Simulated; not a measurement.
TlInTe2 (I4/mcm, No. 140), treated with r²SCAN (PAW).

Run with plane-wave cutoff 560 eV, 6×6×6 k mesh, Fermi–Dirac smearing 0.01 eV, scalar-relativistic PAW data made under PBE.

Cell (measured lattice):

```cif
data_In4Te8Tl4
_chemical_formula_sum 'Tl4 In4 Te8'
_space_group_name_H-M_alt 'I4/mcm'
_space_group_IT_number 140
_space_group_name_Hall '-I 4 2c'
_cell_length_a 8.49400
_cell_length_b 8.49400
_cell_length_c 7.18100
_cell_angle_alpha 90.000
_cell_angle_beta 90.000
_cell_angle_gamma 90.000
loop_
_atom_site_label
_atom_site_type_symbol
_atom_site_symmetry_multiplicity
_atom_site_Wyckoff_symbol
_atom_site_fract_x
_atom_site_fract_y
_atom_site_fract_z
_atom_site_occupancy
Tl1 Tl 4 a 0.00000 0.00000 0.25000 1
In1 In 4 b 0.00000 0.50000 0.25000 1
Te1 Te 8 h 0.31870 0.18130 0.00000 1
```
(The calculation used a cell of 8 atoms; values per cell refer to that cell.)

Problem. Estimate the band gap, smallest direct gap on the k points sampled and Γ–Γ gap that the calculation returns.

Solution. 
* **band gap**: 0.69 eV
* **smallest direct gap on the k points sampled**: 0.96 eV
* **Γ–Γ gap**: 2.85 eV

Measured, for comparison: band gap 0.75 ± 0.05 eV (temperature not stated, midpoint of the printed range, thermal gap, spread of authors; as tabulated in arXiv:0804.1639).

Note: cell and atoms aren't relaxed at this level (largest force component 0.02 eV/Å, pressure 1.3 GPa).

Spin–orbit coupling is not included; with these elements it can move the gap by several tenths of an eV or more.

The computed numbers hold no vibrational or temperature effects.

Cost on a shared machine: about 5 core-minutes (a rough figure).
